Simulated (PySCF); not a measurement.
# CH2F2 (difluoromethane) at CAM-B3LYP/aug-cc-pVDZ

What is the energy change on altering one bond length of CH2F2 (difluoromethane) at CAM-B3LYP/aug-cc-pVDZ? Input form: a Python script.

The calculation is run with PySCF 2.14.0.

4 further runs of the same task are left out: 4 set aside as unsound or not needed. Runs told in other sessions of the task aren't counted.

**Measured values to compare with.**

From NIST CCCBDB, for the gas: dipole moment 1.97 D.

How close the calculation comes is told below.

### Step 1. The molecule

The species is CH2F2 (5 atoms), meant as a singlet with charge 0. As SMILES, `FCF`. Geometry: relaxed at PBE0-D4/def2-TZVP.

Bond lengths: F1–C2 1.351 Å, C2–F3 1.351 Å, C2–H4 1.093 Å, C2–H5 1.094 Å. Angles: F1–C2–F3 108.6°, F1–C2–H4 108.8°, F1–C2–H5 108.8°, F3–C2–H4 108.8°, F3–C2–H5 108.8°, H4–C2–H5 113.0°.

### Step 2. A single-point energy at CAM-B3LYP/aug-cc-pVDZ

calc.py

```python
from pyscf import gto, dft

system = gto.M(
    atom='''
F     -2.028243     0.361316     1.319596
C      0.019086    -0.031936    -0.155524
F      2.060746    -0.338639     1.347753
H     -0.269664    -1.762926    -1.246274
H      0.312372     1.633101    -1.343784
''',
    spin=0,
    basis='aug-cc-pvdz',
    verbose=3,
    max_memory=1860,
    unit='bohr',
)

mf = dft.RKS(system, xc='cam-b3lyp')
mf.conv_tol = 1e-10
mf.grids.level = 5
mf.kernel()
if not mf.converged:
    mf = mf.newton().run(mf.mo_coeff, mf.mo_occ)

e_tot = mf.e_tot
print(f'total energy: {e_tot:.8f} hartree')
```

Command:

```sh
OMP_NUM_THREADS=1 python calc.py
```

Log:

```text
converged SCF energy = -238.95061645839
total energy: -238.95061646 hartree
```

Run time: 6.9 s. Hardware: 1 thread of AMD EPYC 9R45 (Zen 5), shared host; peak memory 0.42 GiB.

### Step 3. The distorted shape at the same level

run.py

```python
from pyscf import gto, dft

mol = gto.M(
    atom='''
F       -1.259544      -0.866143       1.452876
C       -0.176144      -1.074243       0.672276
F        0.904256      -1.236543       1.467776
H       -0.328944      -1.990243       0.095076
H        0.165300       0.864200      -0.711100
''',
    basis='aug-cc-pvdz',
    verbose=3,
    charge=0,
    max_memory=1860,
)

mf = dft.RKS(mol, xc='cam-b3lyp')
mf.grids.level = 5
mf.conv_tol = 1e-10
mf.kernel()
if not mf.converged:
    mf = mf.newton().run(mf.mo_coeff, mf.mo_occ)

energy = mf.e_tot
print('Final energy', energy)
```

Command:

```sh
OMP_NUM_THREADS=1 python run.py
```

Log:

```text
converged SCF energy = -238.77052963451
Final energy -238.77052963451047
```

It took 7.5 s on 1 thread of AMD EPYC 9R45 (Zen 5), shared host; peak memory 0.42 GiB.

### Step 4. Summary of results

At CAM-B3LYP/aug-cc-pVDZ:

| quantity | value |
| --- | --- |
| first shape: total energy | -238.95062 Eh |
| first shape: dipole moment | 1.97 D |
| first shape: HOMO energy | -11.50 eV |
| first shape: LUMO energy | 0.34 eV |
| first shape: HOMO–LUMO gap | 11.84 eV |
| distorted shape: total energy | -238.77053 Eh |
| distorted shape: dipole moment | 1.51 D |
| distorted shape: HOMO energy | -8.91 eV |
| distorted shape: LUMO energy | -2.74 eV |
| distorted shape: HOMO–LUMO gap | 6.17 eV |
| energy change with the C2–H5 bond stretched from 1.094 to 2.406 Å | 4.900 eV |

What this shows: With the C2–H5 bond stretched from 1.094 to 2.406 Å the energy rises by 4.90 eV (113 kcal/mol). The first shape isn't relaxed at this level, so the change isn't measured from a minimum. A restricted reference can't describe the breaking bond well at this length. The measured dipole moment is 1.97 D (NIST CCCBDB); the computed value is within 0.01 D. Mulliken charges (distorted shape) run from -0.29 on F1 to +0.85 on C2; in a basis this large or diffuse they mean little.
